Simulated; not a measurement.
# C2H6N2: one molecule under many settings, part 2 of 2

Gaussian basis; the settings change from run to run. Earlier steps stand in the parts before.

## (6) wB97/aug-cc-pVTZ

Options: charge +1, multiplicity 2, restricted open-shell orbitals, atoms shaken by 0.03 Å, finite nuclei.

in.yaml reads:

```yaml
crystal:
  periodic: [false, false, false]
  atoms:
    - {symbol: C, position_ang: [-1.269330, 0.283185, -0.412096]}
    - {symbol: C, position_ang: [-0.000315, -0.039741, -0.022893]}
    - {symbol: N, position_ang: [0.746134, -1.141550, -0.526713]}
    - {symbol: N, position_ang: [0.730325, 0.702002, 0.979986]}
    - {symbol: H, position_ang: [-1.821234, -0.338291, -1.001657]}
    - {symbol: H, position_ang: [-1.738770, 1.226054, -0.063298]}
    - {symbol: H, position_ang: [1.206316, -1.634717, 0.223443]}
    - {symbol: H, position_ang: [0.224776, -1.636790, -1.160622]}
    - {symbol: H, position_ang: [1.681367, 0.882486, 0.725931]}
    - {symbol: H, position_ang: [0.168317, 1.542947, 1.277126]}
basis:
  gaussian: {orbitals: aug-cc-pVTZ, nuclear_model: gaussian}
total_charge: 1
magnetization: {spin_polarized: false, initial_magnetization: 1}
hamiltonian: {xc: {name: wB97}}
```

Command:

```bash
$ dft run in.yaml --threads 2 --pin off --events-out ev --progress --plain --max-ram 4352MiB
```

Standard output (excerpt; [...] marks lines left out):

```text
Functional definition: wB97
  name "wB97"
  cite "Chai & Head-Gordon, J. Chem. Phys. 128, 084106 (2008) doi:10.1063/1.2834918"
  cite "Becke, J. Chem. Phys. 107, 8554 (1997) doi:10.1063/1.475007"
[...]
  # The coefficients of nought are those of the uniform gas.
[...]
      + integral(e_c_pw_opposite_spin*poly(b97_u_opposite, 1, cos1, cos2, cos3, cos4))
1188 factors; their error is unknown
670 factors; integrals over basis functions are off by at most 4.0e-5 eV
[...]
mean field -5144.06337351 eV, -189.0408422050 hartree, gradient 2.1e-5 eV, S^2 0.750000; 0 other end points of the search recorded, 0 dependent functions left out
reference -5144.06336207 eV, -189.0408417847 hartree; 16, 15 occupied and 306, 307 virtual orbitals, 1188 factors
Total energy: -5144.06336207 eV, -189.0408417847 hartree
```

It took 14 s on 2 threads of Intel Xeon 6975P-C, shared host; peak memory 1.1 GiB.

## (7) B3LYP/def2-TZVPD

Set apart from the defaults: multiplicity 3, D3(BJ) dispersion, the search for lower states set to off.

in.yaml reads:

```yaml
crystal:
  periodic: [false, false, false]
  atoms:
    - {symbol: C, position_ang: [-1.234642, 0.309993, -0.399367]}
    - {symbol: C, position_ang: [0.005245, -0.004326, -0.000714]}
    - {symbol: N, position_ang: [0.747084, -1.066634, -0.506563]}
    - {symbol: N, position_ang: [0.716736, 0.689526, 0.972465]}
    - {symbol: H, position_ang: [-1.795198, -0.350254, -1.046623]}
    - {symbol: H, position_ang: [-1.703989, 1.231346, -0.083262]}
    - {symbol: H, position_ang: [1.197957, -1.613752, 0.213455]}
    - {symbol: H, position_ang: [0.230510, -1.646933, -1.148025]}
    - {symbol: H, position_ang: [1.672245, 0.880157, 0.704658]}
    - {symbol: H, position_ang: [0.247151, 1.519777, 1.296877]}
basis:
  gaussian: {orbitals: def2-TZVPD}
magnetization: {spin_polarized: true, initial_magnetization: 2}
hamiltonian: {xc: {name: B3LYP}, dispersion: d3bj}
scf: {lower_state_search: off}
```

Same command.

Standard output (excerpt; [...] marks lines left out):

```text
Functional definition: B3LYP
  name "B3LYP"
  cite "Stephens, Devlin, Chabalowski & Frisch, J. Phys. Chem. 98, 11623 (1994) doi:10.1021/j100096a001"
  cite "Becke, Phys. Rev. A 38, 3098 (1988) doi:10.1103/PhysRevA.38.3098"
  cite "Lee, Yang & Parr, Phys. Rev. B 37, 785 (1988) doi:10.1103/PhysRevB.37.785"
  cite "Vosko, Wilk & Nusair, Can. J. Phys. 58, 1200 (1980) doi:10.1139/p80-159"
[...]
1012 factors; their error is unknown
[...]
mean field -5149.50895176 eV, -189.2409635148 hartree, gradient 5.3e-6 eV, S^2 2.006566; 0 other end points of the search recorded, 0 dependent functions left out
reference -5149.50922691 eV, -189.2409736264 hartree; 17, 15 occupied and 185, 187 virtual orbitals, 1012 factors
Total energy: -5149.79640731 eV, -189.2515273112 hartree
Checks for a lower state left out: stability, starts, cluster_reference, orbital_swaps, neighbouring_geometries, increment
```

It took 2.9 s on 2 threads of Intel Xeon 6975P-C, shared host; peak memory 0.47 GiB.

⟨S²⟩ 2.007.

## (8) BHLYP/cc-pVTZ-DK

Options: atoms shaken by 0.08 Å, D3(BJ) dispersion.

in.yaml reads:

```yaml
crystal:
  periodic: [false, false, false]
  atoms:
    - {symbol: C, position_ang: [-1.142961, 0.262625, -0.490732]}
    - {symbol: C, position_ang: [-0.086668, -0.077293, 0.031443]}
    - {symbol: N, position_ang: [0.710549, -1.173757, -0.457503]}
    - {symbol: N, position_ang: [0.910228, 0.612713, 1.011160]}
    - {symbol: H, position_ang: [-1.833168, -0.226337, -1.115994]}
    - {symbol: H, position_ang: [-1.622457, 1.130316, -0.193920]}
    - {symbol: H, position_ang: [1.186469, -1.728850, 0.167603]}
    - {symbol: H, position_ang: [0.182110, -1.688003, -1.044654]}
    - {symbol: H, position_ang: [1.788833, 0.715421, 0.762507]}
    - {symbol: H, position_ang: [0.088751, 1.588995, 1.231281]}
basis:
  gaussian: {orbitals: cc-pVTZ-DK}
hamiltonian: {xc: {name: BHLYP}, dispersion: d3bj}
```

Launched as before.

Standard output:

```text
Functional definition: BHLYP
  name "BHLYP"
  cite "Becke, J. Chem. Phys. 98, 1372 (1993) doi:10.1063/1.464304"
  cite "Becke, Phys. Rev. A 38, 3098 (1988) doi:10.1103/PhysRevA.38.3098"
  cite "Lee, Yang & Parr, Phys. Rev. B 37, 785 (1988) doi:10.1103/PhysRevB.37.785"
  parameter a = 0.5
  exchange = (1 - a)*b88_x + a*exact_x
  correlation = lyp_c
1164 factors; their error is unknown
mean field evaluation 1: about -5141.8498 eV, gradient 6.2e1 eV
mean field evaluation 2: about -5143.1838 eV, gradient 5.6e1 eV
mean field evaluation 4: about -5149.4019 eV, gradient 2.5e0 eV
mean field evaluation 8: about -5149.4190 eV, gradient 4.2e-2 eV
mean field evaluation 16: about -5149.4273 eV, gradient 3.7e-5 eV
mean field -5149.42730468 eV, -189.2379630398 hartree, gradient 3.7e-5 eV, S^2 0.000000; 0 other end points of the search recorded, 0 dependent functions left out
reference -5149.42746388 eV, -189.2379688902 hartree; 16, 16 occupied and 188, 188 virtual orbitals, 1164 factors
Total energy: -5149.64338300 eV, -189.2459037718 hartree
Relativity: scalar
```

Wall time 1.8 s (2 threads of Intel Xeon 6975P-C, shared host).

## (9) SVWN5/x2c-TZVPPall

Set apart from the defaults: the search for lower states set to light.

in.yaml reads:

```yaml
crystal:
  periodic: [false, false, false]
  atoms:
    - {symbol: C, position_ang: [-1.234642, 0.309993, -0.399367]}
    - {symbol: C, position_ang: [0.005245, -0.004326, -0.000714]}
    - {symbol: N, position_ang: [0.747084, -1.066634, -0.506563]}
    - {symbol: N, position_ang: [0.716736, 0.689526, 0.972465]}
    - {symbol: H, position_ang: [-1.795198, -0.350254, -1.046623]}
    - {symbol: H, position_ang: [-1.703989, 1.231346, -0.083262]}
    - {symbol: H, position_ang: [1.197957, -1.613752, 0.213455]}
    - {symbol: H, position_ang: [0.230510, -1.646933, -1.148025]}
    - {symbol: H, position_ang: [1.672245, 0.880157, 0.704658]}
    - {symbol: H, position_ang: [0.247151, 1.519777, 1.296877]}
basis:
  gaussian: {orbitals: x2c-TZVPPall}
hamiltonian: {xc: {name: SVWN5}}
scf: {lower_state_search: light}
output: {forces: true}
```

Same command.

Standard output (excerpt; [...] marks lines left out):

```text
Functional definition: SVWN5
  name "SVWN5"
  cite "Dirac, Proc. Camb. Phil. Soc. 26, 376 (1930) doi:10.1017/S0305004100016108"
  cite "Slater, Phys. Rev. 81, 385 (1951) doi:10.1103/PhysRev.81.385"
  cite "Vosko, Wilk & Nusair, Can. J. Phys. 58, 1200 (1980) doi:10.1139/p80-159"
[...]
1024 factors; their error is unknown
[...]
mean field -5111.65982300 eV, -187.8500336879 hartree, gradient 2.8e-5 eV, S^2 0.000000; 0 other end points of the search recorded, 0 dependent functions left out
[...]
reference -5111.65985462 eV, -187.8500348499 hartree; 16, 16 occupied and 192, 192 virtual orbitals, 1024 factors
Total energy: -5111.65985462 eV, -187.8500348499 hartree
Relativity: scalar
Atom 0 at    -1.234642     0.309993    -0.399367 Å, force     0.213294    -0.053860     0.068607 eV/Å
Atom 1 at     0.005245    -0.004326    -0.000714 Å, force     0.329847    -0.083735     0.106281 eV/Å
Atom 2 at     0.747084    -1.066634    -0.506563 Å, force    -0.164128     0.685570     0.131771 eV/Å
Atom 3 at     0.716736     0.689526     0.972465 Å, force    -0.342200    -0.557262    -0.294836 eV/Å
Atom 4 at    -1.795198    -0.350254    -1.046623 Å, force    -0.156199    -0.207122    -0.170868 eV/Å
Atom 5 at    -1.703989     1.231346    -0.083262 Å, force    -0.115454     0.275855     0.083450 eV/Å
Atom 6 at     1.197957    -1.613752     0.213455 Å, force     0.258127    -0.219314     0.332580 eV/Å
Atom 7 at     0.230510    -1.646933    -1.148025 Å, force    -0.235231    -0.240076    -0.339501 eV/Å
Atom 8 at     1.672245     0.880157     0.704658 Å, force     0.462216     0.036693    -0.100872 eV/Å
Atom 9 at     0.247151     1.519777     1.296877 Å, force    -0.250272     0.363251     0.183389 eV/Å
Dipole moment:     0.207183    -0.052528     0.066621 e Å
```

Run time: 1.6 s. Hardware: 2 threads of Intel Xeon 6975P-C, shared host.

Largest force 0.717 eV/Å, dipole 1.08 D.

## (10) revPBE0/def2-TZVP

This run has relativity set to none.

Changes to in.yaml since step 9:

```diff
@@ -14,5 +14,3 @@
 basis:
-  gaussian: {orbitals: x2c-TZVPPall}
-hamiltonian: {xc: {name: SVWN5}}
-scf: {lower_state_search: light}
-output: {forces: true}
+  gaussian: {orbitals: def2-TZVP}
+hamiltonian: {xc: {name: revPBE0}, pseudopotentials: {relativity: none}}
```

Same command.

Standard output:

```text
Functional definition: revPBE0
  name "revPBE0"
  cite "Zhang & Yang, Phys. Rev. Lett. 80, 890 (1998) doi:10.1103/PhysRevLett.80.890"
  cite "Adamo & Barone, J. Chem. Phys. 110, 6158 (1999) doi:10.1063/1.478522"
  cite "Perdew, Burke & Ernzerhof, Phys. Rev. Lett. 77, 3865 (1996) doi:10.1103/PhysRevLett.77.3865"
  parameter a = 0.25
  parameter kappa = 1.245
  parameter beta = 0.06672455060314922
  exchange = (1 - a)*pbe_x(kappa = kappa, mu = beta*pi^2/3) + a*exact_x
  correlation = pbe_c(beta = beta)
934 factors; their error is unknown
mean field evaluation 1: about -5141.4783 eV, gradient 6.9e1 eV
mean field evaluation 2: about -5138.1201 eV, gradient 7.7e1 eV
mean field evaluation 4: about -5151.0830 eV, gradient 5.2e0 eV
mean field evaluation 8: about -5151.1446 eV, gradient 7.9e-2 eV
mean field evaluation 16: about -5151.1454 eV, gradient 3.1e-5 eV
mean field -5151.14535220 eV, -189.3011001217 hartree, gradient 3.1e-5 eV, S^2 0.000000; 0 other end points of the search recorded, 0 dependent functions left out
reference -5151.14538341 eV, -189.3011012687 hartree; 16, 16 occupied and 144, 144 virtual orbitals, 934 factors
Total energy: -5151.14538341 eV, -189.3011012687 hartree
```

Wall time 1.4 s (2 threads of Intel Xeon 6975P-C, shared host).

## (11) The runs in one table

| level | charge | multiplicity | geometry | functions | energy (eV) | time |
| --- | --- | --- | --- | --- | --- | --- |
| wB97M-V/def2-TZVPD | 0 | 1 | relaxed | 202 | -5151.234 | 4.4 s |
| r2SCANh/def2-SVPD | 0 | 1 | scaled | 128 | -5142.300 | 8 s |
| RPA/aug-cc-pVTZ | 0 | 1 | relaxed, point charge | 322 | -5148.530 | 1.6 s |
| MP2/pcseg-2 | -1 | 2 | relaxed | 204 | -5139.651 | 38 s |
| wB97/aug-cc-pVTZ | 1 | 2 | shaken | 322 | -5144.063 | 14 s |
| B3LYP/def2-TZVPD | 0 | 3 | relaxed | 202 | -5149.796 | 2.9 s |
| BHLYP/cc-pVTZ-DK | 0 | 1 | shaken | 204 | -5149.643 | 1.8 s |
| SVWN5/x2c-TZVPPall | 0 | 1 | relaxed | 208 | -5111.660 | 1.6 s |
| revPBE0/def2-TZVP | 0 | 1 | relaxed | 160 | -5151.145 | 1.4 s |

## (12) Outcome

What follows sums up all 2 parts.

| quantity | value |
| --- | --- |
| runs | 9 |
| quickest | revPBE0/def2-TZVP, 1.4 s |
| slowest | MP2/pcseg-2, 38 s |
| spread of total energies, same state and geometry | 39.6 eV |

MP2/pcseg-2 took 27 times as long as revPBE0/def2-TZVP. The jobs differ in tasks and options as well as level. Total energies at one charge and spin differ by 40 eV between levels, so only differences within one level mean anything. At the PBE0-D4/def2-TZVP geometry and in the same state, runs without warnings or point charges leave forces up to 0.72 eV/Å (SVWN5/x2c-TZVPPall), against 5.7 eV/Å where the atoms were moved.
